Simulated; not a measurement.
System: In₂HgTe₄ (I-4, No. 82). Method: PBE0 (PAW).

Settings: plane-wave cutoff 460 eV, 6×6×6 k mesh, Fermi–Dirac smearing 0.01 eV, scalar-relativistic PAW data made under PBE.

Cell (measured lattice):

```cif
data_Hg2In4Te8
_chemical_formula_sum 'In4 Hg2 Te8'
_space_group_name_H-M_alt 'I-4'
_space_group_IT_number 82
_space_group_name_Hall 'I -4'
_cell_length_a 6.18600
_cell_length_b 6.18600
_cell_length_c 12.37000
_cell_angle_alpha 90.000
_cell_angle_beta 90.000
_cell_angle_gamma 90.000
loop_
_atom_site_label
_atom_site_type_symbol
_atom_site_symmetry_multiplicity
_atom_site_Wyckoff_symbol
_atom_site_fract_x
_atom_site_fract_y
_atom_site_fract_z
_atom_site_occupancy
In1 In 2 c 0.00000 0.50000 0.25000 1
Hg1 Hg 2 a 0.00000 0.00000 0.00000 1
Te1 Te 8 g 0.27000 0.23000 0.13500 1
In2 In 2 b 0.00000 0.00000 0.50000 1
```
(The calculation used a cell of 7 atoms; values per cell refer to that cell.)

Problem. What does this level give for the band gap?

Solution. 
- band gap = 2.07 eV (on the SCF k mesh)

Measured, for comparison: band gap 0.86 eV (temperature not stated, no zero-point or thermal correction; as tabulated in Kim et al. (2020), doi:10.1038/s41597-020-00723-8).

Note: cell and atoms aren't relaxed at this level (largest force component 0.35 eV/Å, pressure 3.3 GPa).

Spin–orbit coupling is not included; with these elements it can move the gap by several tenths of an eV or more.

The computed numbers hold no vibrational or temperature effects.

The program is a quantum-chemistry and plane-wave code.
